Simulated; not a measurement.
With the unnamed program at the PBEsol level (PAW), V in the bcc (W type) structure (Im-3m) relaxes to a = 2.958 Å.

Electronic character: metallic (no gap). The magnetic state found is non-magnetic (starting moments vanished).

Measured, for comparison: a (Å) 3.021 [static lattice; 0 K; as given in Daniel Mejia-Rodriguez, S. B. Trickey, Physical review. B. (2018), arXiv:1807.09216] against 2.958. The calculation is for a static lattice.

The PBEsol relaxation kept the symmetry of its start. The workflow began spin-polarised and lost its moments.

Potentials: the earlier of the program's two PAW sets. The files were generated under PBE; for other functionals the program regenerates the frozen cores, and for LDA and PBEsol the local potential too.
